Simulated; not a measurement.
**Si₂ (singlet): correlated methods under varied settings at distance Si1–Si2 = 3.220 Å**

What do other methods and options give for Si₂ (singlet) at this geometry, and how long do they take?

Computed with an electronic-structure code, Gaussian basis. Level: the settings change from run to run.

25 further runs of the same task are left out: 1 for a known fault of the program, 16 that didn't finish, 8 set aside as unsound or not needed.

## Step 1: What is computed

The geometry derives from a PBE0/def2-TZVP stationary point (not a proven minimum). One bond is set to the value named and the two fragments are kept rigid.

2 atoms, charge 0, spin multiplicity 1.

Atoms are counted from 1 here; the program's logs count them from 0.

No contacts short enough for the rule that draws bonds.

## Step 2: BCCD(T) on RHF/STO-3G

The input, in.yaml:

```yaml
crystal:
  periodic: [false, false, false]
  atoms:
    - {symbol: Si, position_ang: [0.000000, 0.000000, 0.000000]}
    - {symbol: Si, position_ang: [0.000000, 0.000000, 3.220000]}
basis:
  gaussian: {orbitals: STO-3G}
magnetization: {spin_polarized: false}
correlation: {method: bccd_t, electrons: outside_noble_gas}
```

On the command line:

```bash
dft run in.yaml --threads 1 --pin off --events-out ev --progress --plain --max-ram 2393MiB
```

Output:

```text
Functional definition: HF
  name "HF"
  cite "Fock, Z. Phys. 61, 126 (1930) doi:10.1007/BF01340294"
  parent pbe
  exchange = exact_x
  correlation = 0
184 factors; integrals over basis functions are off by at most 1.4e-5 eV
mean field evaluation 1: about -15530.4741 eV, gradient 3.1e0 eV
mean field evaluation 2: about -15530.4755 eV, gradient 3.1e0 eV
mean field evaluation 4: about -15530.5363 eV, gradient 3.0e-2 eV
mean field evaluation 8: about -15530.5363 eV, gradient 3.4e-5 eV
mean field evaluation 16: about -15530.9573 eV, gradient 2.6e0 eV
mean field evaluation 32: about -15530.5363 eV, gradient 3.0e-2 eV
mean field evaluation 64: about -15530.1394 eV, gradient 2.9e0 eV
mean field evaluation 96: about -15532.0814 eV, gradient 3.5e-1 eV
mean field evaluation 128: about -15532.0049 eV, gradient 1.4e-1 eV
mean field evaluation 160: about -15532.1070 eV, gradient 5.6e-1 eV
mean field evaluation 192: about -15530.5363 eV, gradient 7.9e-4 eV
mean field evaluation 224: about -15531.4854 eV, gradient 1.7e-4 eV
mean field evaluation 256: about -15531.3191 eV, gradient 2.5e-2 eV
mean field evaluation 288: about -15531.3140 eV, gradient 1.2e0 eV
mean field evaluation 320: about -15531.3186 eV, gradient 1.1e-4 eV
mean field evaluation 352: about -15531.3191 eV, gradient 1.6e-3 eV
mean field evaluation 384: about -15530.3333 eV, gradient 1.0e1 eV
mean field evaluation 416: about -15532.1055 eV, gradient 1.1e-3 eV
mean field evaluation 448: about -15530.1379 eV, gradient 5.1e-4 eV
mean field -15532.10554378 eV, -570.7943506948 hartree, gradient 8.7e-7 eV, S^2 0.000000; 22 other end points of the search recorded, 0 dependent functions left out; unrestricted orbitals would lower it
mean field evaluation 480: about -15534.7877 eV, gradient 1.7e-2 eV
mean field evaluation 512: about -15530.5363 eV, gradient 3.0e-5 eV
mean field evaluation 544: about -15536.0737 eV, gradient 8.8e-2 eV
mean field evaluation 576: about -15534.7339 eV, gradient 7.8e-1 eV
mean field evaluation 608: about -15530.6694 eV, gradient 9.2e-1 eV
mean field evaluation 640: about -15536.0889 eV, gradient 5.7e-2 eV
mean field evaluation 672: about -15536.0862 eV, gradient 2.5e-2 eV
mean field evaluation 704: about -15532.5844 eV, gradient 3.4e-2 eV
mean field evaluation 736: about -15534.7547 eV, gradient 4.8e-1 eV
mean field evaluation 768: about -15530.5363 eV, gradient 1.4e-2 eV
determinant -15532.10554378 eV, -570.7943506948 hartree, with singles and doubles -15533.56479292 eV, -570.8479771116 hartree
determinant -15531.48540825 eV, -570.7715611344 hartree, with singles and doubles -15533.20680872 eV, -570.8348214346 hartree
determinant -15531.31912956 eV, -570.7654505051 hartree, with singles and doubles -15533.05612393 eV, -570.8292838709 hartree
determinant -15530.53625044 eV, -570.7366802279 hartree, with singles and doubles -15535.73833564 eV, -570.9278533331 hartree
determinant -15530.13794746 eV, -570.7220428636 hartree, with singles and doubles -15531.45890509 eV, -570.7705871610 hartree
determinant -15529.10317275 eV, -570.6840155943 hartree, with singles and doubles -15534.80553296 eV, -570.8935734667 hartree
determinant -15527.73732539 eV, -570.6338216296 hartree, with singles and doubles -15534.00157158 eV, -570.8640284311 hartree
determinant -15530.53625044 eV, -570.7366802279 hartree, with singles and doubles -15537.29738047 eV, -570.9851471739 hartree
determinant -15527.73732539 eV, -570.6338216296 hartree, with singles and doubles -15537.27273790 eV, -570.9842415760 hartree
determinant -15530.53625044 eV, -570.7366802279 hartree, with singles and doubles -15535.73833609 eV, -570.9278533495 hartree
determinant -15530.53625044 eV, -570.7366802279 hartree, with singles and doubles -15537.29737805 eV, -570.9851470850 hartree
unrestricted determinant -15536.08926915 eV, -570.9407499017 hartree, S^2 1.9318
10 core orbitals not correlated: weight in the atoms' cores, before any rotation towards them, 1.000 or more for the frozen orbitals, at most 0.000 for the correlated occupied ones
reference -15530.53625044 eV, -570.7366802279 hartree; 4, 4 occupied and 4, 4 virtual orbitals, 184 factors
second order -6.58514278 eV of doubles, -0.00000000 eV of singles
cycle   1  -6.76485794 eV  change   -3.7e-3 eV  update   1.1e-3
cycle   2  -6.76492735 eV  change   -6.9e-5 eV  update   6.1e-4
cycle   3  -6.76648279 eV  change   -1.6e-3 eV  update   2.6e-4
cycle   4  -6.76710017 eV  change   -6.2e-4 eV  update   1.2e-4
cycle   5  -6.76830781 eV  change   -1.2e-3 eV  update   8.2e-5
cycle   6  -6.76870341 eV  change   -4.0e-4 eV  update   3.0e-5
cycle   7  -6.76875357 eV  change   -5.0e-5 eV  update   1.6e-5
cycle   8  -6.76872718 eV  change    2.6e-5 eV  update   1.2e-5
cycle   9  -6.76863537 eV  change    9.2e-5 eV  update   9.2e-6
cycle  10  -6.76858118 eV  change    5.4e-5 eV  update   6.1e-6
cycle  11  -6.76859009 eV  change   -8.9e-6 eV  update   3.9e-6
cycle  12  -6.76860052 eV  change   -1.0e-5 eV  update   3.0e-6
cycle  13  -6.76859408 eV  change    6.4e-6 eV  update   1.8e-6
cycle  14  -6.76859048 eV  change    3.6e-6 eV  update   9.8e-7
perturbative correction -0.03336658 eV, -0.0012261993 hartree
WARN: the results are in doubt because among natural orbitals full CI differs from the method by +0.147 eV
Total energy: -15537.33820750 eV, -570.9866475394 hartree
In doubt: among natural orbitals full CI differs from the method by +0.147 eV
```

Wall time 1.4 s (1 thread of Arm Neoverse V1, shared host).

From the report: correlation -6.8020 eV; largest double amplitude 0.79. Mind the lines of doubt at the end of the log.

## Step 3: CISD/6-31G

The input, in.yaml:

```yaml
crystal:
  periodic: [false, false, false]
  atoms:
    - {symbol: Si, position_ang: [0.000000, 0.000000, 0.000000]}
    - {symbol: Si, position_ang: [0.000000, 0.000000, 3.220000]}
basis:
  gaussian: {orbitals: 6-31G, fitting: {mean_field: def2-universal-jkfit}}
correlation: {active_space: {ras: {orbitals: [4, 0, 12], electrons: 8, max_holes: 2, max_particles: 2}, fixed_orbitals: true}}
```

Launched as before.

Output:

```text
Functional definition: HF
  name "HF"
  cite "Fock, Z. Phys. 61, 126 (1930) doi:10.1007/BF01340294"
  parent pbe
  exchange = exact_x
  correlation = 0
256 factors; integrals over basis functions are off by at most 1.0e-3 eV
mean field evaluation 1: about -15716.4987 eV, gradient 2.9e0 eV
mean field evaluation 2: about -15716.5723 eV, gradient 8.5e-1 eV
mean field evaluation 4: about -15716.5798 eV, gradient 1.3e-4 eV
mean field evaluation 8: about -15716.6269 eV, gradient 5.1e-1 eV
mean field evaluation 16: about -15716.6433 eV, gradient 4.2e-2 eV
mean field evaluation 32: about -15716.5798 eV, gradient 1.8e-5 eV
mean field evaluation 64: about -15716.6428 eV, gradient 6.4e-1 eV
mean field -15716.65164883 eV, -577.5762949653 hartree, gradient 1.0e-6 eV, S^2 0.000000; 11 other end points of the search recorded, 0 dependent functions left out
reference -15716.65164883 eV, -577.5762949653 hartree; 14, 14 occupied and 12, 12 virtual orbitals, 256 factors
state -15719.90460053 eV, -577.6958387355 hartree
Total energy: -15719.90460053 eV, -577.6958387355 hartree
```

Run time: 0.45 s. Hardware: 1 thread of Arm Neoverse V1, shared host.

From the report: 889 determinants.

## Step 4: MRCISD+Q(2,2)/cc-pVDZ

The input, in.yaml:

```yaml
crystal:
  periodic: [false, false, false]
  atoms:
    - {symbol: Si, position_ang: [0.000000, 0.000000, 0.000000]}
    - {symbol: Si, position_ang: [0.000000, 0.000000, 3.220000]}
basis:
  gaussian: {orbitals: cc-pVDZ, point_charges: [{charge: -1.00, position_ang: [3.263, -0.840, -0.163]}]}
correlation: {method: fic_mrcisd_q, electrons: outside_noble_gas, active_space: {window: {electrons: 2, orbitals: 2}}}
```

Same command.

Output:

```text
Functional definition: HF
  name "HF"
  cite "Fock, Z. Phys. 61, 126 (1930) doi:10.1007/BF01340294"
  parent pbe
  exchange = exact_x
  correlation = 0
370 factors; integrals over basis functions are off by at most 1.1e-3 eV
mean field evaluation 1: about -15716.7567 eV, gradient 1.5e1 eV
mean field evaluation 2: about -15716.7578 eV, gradient 1.5e1 eV
mean field evaluation 4: about -15718.4897 eV, gradient 1.6e0 eV
mean field evaluation 8: about -15718.5402 eV, gradient 5.1e-1 eV
mean field evaluation 16: about -15718.6232 eV, gradient 2.2e-3 eV
mean field evaluation 32: about -15718.5007 eV, gradient 9.6e-1 eV
mean field evaluation 64: about -15718.6241 eV, gradient 1.5e-1 eV
mean field evaluation 96: about -15718.1641 eV, gradient 5.5e0 eV
mean field evaluation 128: about -15718.4364 eV, gradient 2.5e-1 eV
mean field -15718.62315183 eV, -577.6487463643 hartree, gradient 1.3e-6 eV, S^2 0.000000; 12 other end points of the search recorded, 0 dependent functions left out; unrestricted orbitals would lower it
reference -15718.62315183 eV, -577.6487463643 hartree; 14, 14 occupied and 22, 22 virtual orbitals, 370 factors
state -15720.19553190 eV, -577.7065302660 hartree
contracted CI cycle   1: correlation 0.00000000 eV, 0.0000000000 hartree, residual 1.13e1 eV
contracted CI cycle   2: correlation -3.87908271 eV, -0.1425536604 hartree, residual 2.20e0 eV
contracted CI cycle   3: correlation -4.05038233 eV, -0.1488488052 hartree, residual 7.54e-1 eV
contracted CI cycle   4: correlation -4.07065346 eV, -0.1495937554 hartree, residual 2.76e-1 eV
contracted CI cycle   5: correlation -4.07344028 eV, -0.1496961692 hartree, residual 8.97e-2 eV
contracted CI cycle   6: correlation -4.07372874 eV, -0.1497067699 hartree, residual 3.37e-2 eV
contracted CI cycle   7: correlation -4.07377211 eV, -0.1497083636 hartree, residual 1.45e-2 eV
contracted CI cycle   8: correlation -4.07378183 eV, -0.1497087208 hartree, residual 7.52e-3 eV
contracted CI cycle   9: correlation -4.07378460 eV, -0.1497088226 hartree, residual 3.93e-3 eV
contracted CI cycle  10: correlation -4.07378525 eV, -0.1497088468 hartree, residual 1.86e-3 eV
contracted CI cycle  11: correlation -4.07378538 eV, -0.1497088514 hartree, residual 7.80e-4 eV
contracted CI cycle  12: correlation -4.07378541 eV, -0.1497088525 hartree, residual 5.01e-4 eV
contracted CI cycle  13: correlation -4.07378542 eV, -0.1497088530 hartree, residual 2.66e-4 eV
state -15720.19553190 eV, -577.7065302660 hartree; corrected -15724.95076676 eV, -577.8812819238 hartree
Total energy: -15724.95076676 eV, -577.8812819238 hartree
```

Run time: 1.1 s. Hardware: 1 thread of Arm Neoverse V1, shared host.

From the report: 4 determinants; active occupations 1.39, 0.61.

## Step 5: CCSD(T) on RHF/cc-pVDZ

The input, in.yaml:

```yaml
crystal:
  periodic: [false, false, false]
  atoms:
    - {symbol: Si, position_ang: [0.000000, 0.000000, 0.000000]}
    - {symbol: Si, position_ang: [0.000000, 0.000000, 3.220000]}
basis:
  gaussian: {orbitals: cc-pVDZ}
magnetization: {spin_polarized: false}
correlation: {method: ccsd_t, electrons: outside_noble_gas}
accuracy: high
```

The command is unchanged.

Output:

```text
Functional definition: HF
  name "HF"
  cite "Fock, Z. Phys. 61, 126 (1930) doi:10.1007/BF01340294"
  parent pbe
  exchange = exact_x
  correlation = 0
675 factors; integrals over basis functions are off by at most 2.7e-9 eV
mean field evaluation 1: about -15717.6219 eV, gradient 3.9e0 eV
mean field evaluation 2: about -15717.6233 eV, gradient 3.9e0 eV
mean field evaluation 4: about -15717.7790 eV, gradient 2.2e-1 eV
mean field evaluation 8: about -15717.7793 eV, gradient 2.2e-2 eV
mean field evaluation 16: about -15717.7793 eV, gradient 1.2e-6 eV
mean field evaluation 32: about -15717.8137 eV, gradient 4.6e-2 eV
mean field evaluation 64: about -15717.7793 eV, gradient 5.9e-5 eV
mean field evaluation 96: about -15717.7133 eV, gradient 9.9e-1 eV
mean field evaluation 128: about -15717.7994 eV, gradient 5.5e-1 eV
mean field evaluation 160: about -15717.7793 eV, gradient 1.0e-4 eV
mean field evaluation 192: about -15716.3343 eV, gradient 2.2e0 eV
mean field evaluation 224: about -15715.4514 eV, gradient 2.7e-4 eV
mean field evaluation 256: about -15713.5096 eV, gradient 2.0e0 eV
mean field evaluation 288: about -15716.1321 eV, gradient 8.7e-3 eV
mean field evaluation 320: about -15714.6619 eV, gradient 4.8e-2 eV
mean field evaluation 352: about -15716.1321 eV, gradient 7.1e-4 eV
mean field evaluation 384: about -15714.6764 eV, gradient 2.8e-1 eV
mean field -15717.81372772 eV, -577.6190005770 hartree, gradient 2.9e-8 eV, S^2 0.000000; 16 other end points of the search recorded, 0 dependent functions left out; unrestricted orbitals would lower it
mean field evaluation 416: about -15720.2340 eV, gradient 6.5e-4 eV
mean field evaluation 448: about -15717.7793 eV, gradient 3.3e-7 eV
mean field evaluation 480: about -15720.2124 eV, gradient 8.5e-1 eV
mean field evaluation 512: about -15718.3155 eV, gradient 8.8e-1 eV
mean field evaluation 544: about -15720.0902 eV, gradient 8.6e-1 eV
mean field evaluation 576: about -15718.7189 eV, gradient 7.5e0 eV
mean field evaluation 608: about -15720.2339 eV, gradient 6.9e-2 eV
mean field evaluation 640: about -15720.1283 eV, gradient 1.8e0 eV
mean field evaluation 672: about -15719.7863 eV, gradient 1.4e-1 eV
mean field evaluation 704: about -15720.2336 eV, gradient 9.2e-2 eV
mean field evaluation 736: about -15718.4015 eV, gradient 6.8e0 eV
mean field evaluation 768: about -15718.2435 eV, gradient 5.1e-1 eV
mean field evaluation 800: about -15718.9925 eV, gradient 2.5e-4 eV
mean field evaluation 832: about -15719.7493 eV, gradient 1.3e-1 eV
mean field evaluation 864: about -15719.7915 eV, gradient 1.1e-1 eV
mean field evaluation 896: about -15719.0074 eV, gradient 3.1e-1 eV
mean field evaluation 928: about -15717.7744 eV, gradient 2.8e-1 eV
mean field evaluation 960: about -15717.7793 eV, gradient 5.9e-9 eV
determinant -15717.81372772 eV, -577.6190005770 hartree, with singles and doubles -15723.67362452 eV, -577.8343478122 hartree
determinant -15717.77929335 eV, -577.6177351371 hartree, with singles and doubles -15723.66140691 eV, -577.8338988236 hartree
determinant -15716.13207262 eV, -577.5572008917 hartree, with singles and doubles -15720.61711018 eV, -577.7220229820 hartree
determinant -15715.79827994 eV, -577.5449342373 hartree, with singles and doubles -15722.62062038 eV, -577.7956506238 hartree
determinant -15715.45135727 eV, -577.5321850643 hartree, with singles and doubles -15722.03888414 eV, -577.7742722113 hartree
determinant -15714.66189192 eV, -577.5031727477 hartree, with singles and doubles -15719.17973868 eV, -577.6692005539 hartree
determinant -15717.81372772 eV, -577.6190005770 hartree, with singles and doubles -15723.65917585 eV, -577.8338168336 hartree
determinant -15717.77929335 eV, -577.6177351371 hartree, with singles and doubles -15723.67268040 eV, -577.8343131165 hartree
mean field evaluation 992: about -15717.7793 eV, gradient 1.3e-8 eV
unrestricted determinant -15720.23403516 eV, -577.7079452346 hartree, S^2 1.9369
10 core orbitals not correlated: weight in the atoms' cores, before any rotation towards them, 1.000 or more for the frozen orbitals, at most 0.000 for the correlated occupied ones
reference -15717.77929335 eV, -577.6177351371 hartree; 4, 4 occupied and 22, 22 virtual orbitals, 675 factors
second order -5.06105193 eV of doubles, -0.00000000 eV of singles
cycle   1  -5.09437408 eV  change   -8.6e-1 eV  update   1.2e-1
cycle   2  -5.44676772 eV  change   -3.5e-1 eV  update   6.7e-2
cycle   3  -5.81625610 eV  change   -3.7e-1 eV  update   4.5e-2
cycle   4  -5.87123414 eV  change   -5.5e-2 eV  update   1.9e-2
cycle   5  -5.88211424 eV  change   -1.1e-2 eV  update   8.4e-3
cycle   6  -5.89358654 eV  change   -1.1e-2 eV  update   4.3e-3
cycle   7  -5.89077251 eV  change    2.8e-3 eV  update   1.4e-3
cycle   8  -5.89431754 eV  change   -3.5e-3 eV  update   7.3e-4
cycle   9  -5.89389749 eV  change    4.2e-4 eV  update   4.5e-4
cycle  10  -5.89264985 eV  change    1.2e-3 eV  update   2.9e-4
cycle  11  -5.89359706 eV  change   -9.5e-4 eV  update   1.9e-4
cycle  12  -5.89350572 eV  change    9.1e-5 eV  update   9.7e-5
cycle  13  -5.89332125 eV  change    1.8e-4 eV  update   5.2e-5
cycle  14  -5.89336732 eV  change   -4.6e-5 eV  update   2.8e-5
cycle  15  -5.89335712 eV  change    1.0e-5 eV  update   1.6e-5
cycle  16  -5.89338530 eV  change   -2.8e-5 eV  update   8.5e-6
cycle  17  -5.89338886 eV  change   -3.6e-6 eV  update   4.1e-6
cycle  18  -5.89338181 eV  change    7.1e-6 eV  update   2.1e-6
cycle  19  -5.89337972 eV  change    2.1e-6 eV  update   9.1e-7
cycle  20  -5.89338139 eV  change   -1.7e-6 eV  update   4.6e-7
cycle  21  -5.89338082 eV  change    5.7e-7 eV  update   1.8e-7
cycle  22  -5.89338071 eV  change    1.1e-7 eV  update   8.3e-8
cycle  23  -5.89338096 eV  change   -2.5e-7 eV  update   9.5e-8
cycle  24  -5.89338050 eV  change    4.6e-7 eV  update   2.3e-7
cycle  25  -5.89338041 eV  change    8.5e-8 eV  update   1.2e-7
cycle  26  -5.89338025 eV  change    1.7e-7 eV  update   5.1e-8
cycle  27  -5.89338019 eV  change    5.5e-8 eV  update   2.0e-8
cycle  28  -5.89338019 eV  change    6.2e-9 eV  update   1.1e-8
cycle  29  -5.89338020 eV  change   -1.8e-8 eV  update   7.6e-9
cycle  30  -5.89338021 eV  change   -5.1e-9 eV  update   5.1e-9
cycle  31  -5.89338021 eV  change    3.8e-9 eV  update   3.2e-9
cycle  32  -5.89338020 eV  change    8.1e-9 eV  update   2.2e-9
cycle  33  -5.89338020 eV  change   3.8e-10 eV  update  8.9e-10
cycle  34  -5.89338020 eV  change   8.1e-10 eV  update  4.7e-10
cycle  35  -5.89338020 eV  change   2.5e-10 eV  update  2.3e-10
perturbative correction -0.55637837 eV, -0.0204465279 hartree
WARN: these amplitudes may be one of several solutions (largest doubles amplitude 0.40, level shift 2.29 eV)
Total energy: -15724.22905191 eV, -577.8547593925 hartree
```

Run time: 6 s. Hardware: 1 thread of Arm Neoverse V1, shared host.

From the report: correlation -6.4498 eV; T1 0.031; largest double amplitude 0.40. The report flags that the cluster equations may have other roots.

## Step 6: MP2 on RHF/6-31G

The input, in.yaml:

```yaml
crystal:
  periodic: [false, false, false]
  atoms:
    - {symbol: Si, position_ang: [0.000000, 0.000000, 0.000000]}
    - {symbol: Si, position_ang: [0.000000, 0.000000, 3.220000]}
basis:
  gaussian: {orbitals: 6-31G}
magnetization: {spin_polarized: false}
correlation: {method: mp2, electrons: valence}
output: {forces: true}
```

The command is unchanged.

Output:

```text
Functional definition: HF
  name "HF"
  cite "Fock, Z. Phys. 61, 126 (1930) doi:10.1007/BF01340294"
  parent pbe
  exchange = exact_x
  correlation = 0
280 factors; integrals over basis functions are off by at most 1.2e-4 eV
mean field evaluation 1: about -15716.4980 eV, gradient 2.9e0 eV
mean field evaluation 2: about -15716.4988 eV, gradient 2.9e0 eV
mean field evaluation 4: about -15716.5797 eV, gradient 1.3e-1 eV
mean field evaluation 8: about -15716.5797 eV, gradient 3.4e-5 eV
mean field evaluation 16: about -15716.6519 eV, gradient 6.8e-2 eV
mean field evaluation 32: about -15716.6452 eV, gradient 5.6e-2 eV
mean field evaluation 64: about -15716.6499 eV, gradient 1.2e-1 eV
mean field evaluation 96: about -15716.6517 eV, gradient 3.3e-2 eV
mean field -15716.65169616 eV, -577.5762967047 hartree, gradient 2.4e-6 eV, S^2 0.000000; 11 other end points of the search recorded, 0 dependent functions left out; unrestricted orbitals would lower it
mean field evaluation 128: about -15718.8362 eV, gradient 2.8e-1 eV
unrestricted determinant -15718.95940754 eV, -577.6611035338 hartree, S^2 1.9064
10 core orbitals not correlated: weight in the atoms' cores, before any rotation towards them, 1.000 or more for the frozen orbitals, at most 0.000 for the correlated occupied ones
reference -15716.65169616 eV, -577.5762967047 hartree; 4, 4 occupied and 12, 12 virtual orbitals, 280 factors
second order -2.37093967 eV of doubles, -0.00000000 eV of singles
the calculation of the forces begins
Total energy: -15719.02263583 eV, -577.6634271305 hartree
Atom 0 at     0.000000     0.000000     0.000000 Å, force     0.000000     0.000000     6.010520 eV/Å
Atom 1 at     0.000000     0.000000     3.220000 Å, force    -0.000000     0.000000    -6.010520 eV/Å
Dipole moment:     0.000000     0.000000    -0.000000 e Å
```

It took 0.57 s on 1 thread of Arm Neoverse V1, shared host.

[end of part 1 of 2]
